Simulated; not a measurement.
BaS: computed property card

BaS (rock salt, Fm-3m), a = b = c = 6.4288 Å, α = β = γ = 90.00°; the cell used has 2 atoms.

Space group Fm-3m (No. 225), rock salt; conventional cell a = b = c = 6.429 Å, α = β = γ = 90.00°.

Method: PBE (plane waves, PAW). Geometry: relaxed at this level of theory. Other levels are named where they apply.

**Cell and energy**

- Volume per atom: 33.21 Å³
- Density: 4.23 g/cm³
- Formation energy from the elements (no fitted shifts): -2.13 eV/atom

**Electronic structure**

- Band gap = 2.23 eV (indirect)
- Valence-band maximum = at Γ
- Conduction-band minimum = at X (3 equivalent valleys)
- Smallest direct gap on the standard path = 2.35 eV
- Electron effective mass = 0.34, 0.34, 1.3 mₑ (principal values)
- Electron effective mass with spin–orbit coupling = 0.34, 0.34, 1.3 mₑ (principal values)
- Hole effective mass, band 1 of 3 at the edge = 2.7 along [100], 2.7 along [110], 0.82 along [111] (mₑ)
- Hole effective mass, band 2 of 3 at the edge = 2.7 along [100], 0.61 along [110], 0.82 along [111] (mₑ)
- Hole effective mass, band 3 of 3 at the edge = 0.23 along [100], 0.33 along [110], 0.38 along [111] (mₑ)
- Hole effective mass with spin–orbit coupling, band 1 of 2 at the edge = 2.9 along [100], 1.1 along [110], 0.79 along [111] (mₑ)
- Hole effective mass with spin–orbit coupling, band 2 of 2 at the edge = 0.32 along [100], 0.39 along [110], 0.45 along [111] (mₑ)
- HSE06 gap on the PBE cell = 3.14 eV
- Gap with spin–orbit coupling = 2.19 eV

**Mechanics**

Bulk modulus (Birch–Murnaghan fit): 41.7 GPa
Pressure derivative B′: 4.5
Elastic constants (relaxed ions, GPa): C11 = 89.7, C12 = 17.7, C44 = 18.7
Mechanical stability: stable (all eigenvalues of C positive)
Hill bulk and shear moduli: 41.7 and 24.4 GPa
Young's modulus: 61.3 GPa
Poisson's ratio: 0.26
Debye temperature from the elastic constants: 247 K

**Dielectric response**

Electronic dielectric constant ε∞ (DFPT): 4.75
Static dielectric constant ε0 (ions relaxed, cell fixed): 15.3
Born charges (a third of the trace): Ba +2.60, S -2.60 e

**Phonons**

- Highest zone-centre frequency (without LO–TO term) = 135 cm^-1
- Zone-centre stability = no imaginary mode at Γ
- Dynamical stability on the path = stable (no imaginary branch)
- Zero-point energy = 23.1 meV/atom
- Vibrational entropy at 300 K = 40.8 J/(K·mol of atoms)

**Charges**

Bader charges: Ba +1.42, S -1.42 e

Measured values beside these (the calculation is for a static lattice, so differences also hold thermal and zero-point effects unless the basis says static lattice):

```tsv
quantity	measured	PBE	basis and source
gap (eV)	3.88	2.23 (2.19 with spin–orbit coupling); HSE06 3.14	optical gap; below room temperature; 113 K; as given in M J Lucero, T M Henderson, G E Scuseria, Journal of Physics Condensed Matter (2012), arXiv:1111.4515
a (Å)	6.389	6.429	room temperature; as given in M J Lucero, T M Henderson, G E Scuseria, Journal of Physics Condensed Matter (2012), arXiv:1111.4515
ω_TO (cm⁻¹)	150	135	temperature not stated; as given in S. C. Rakesh Roshan, N. Yedukondalu, Rajmohan Muthaiah et al., ACS Applied Energy Materials (2021), arXiv:2110.13857
ΔH_f (eV/atom)	-2.38	-2.13	room temperature; 298 K; as given in Yubo Zhang, Daniil A. Kitchaev, Julia Yang et al., npj Computational Materials (2018), doi:10.1038/s41524-018-0065-z
```

The cell was relaxed with PBE under the symmetry of its start. The references are the lowest solids computed at this level, not always the standard phases. Spin–orbit coupling is left out wherever it is not named.

Potentials: the later of the program's two PAW sets.
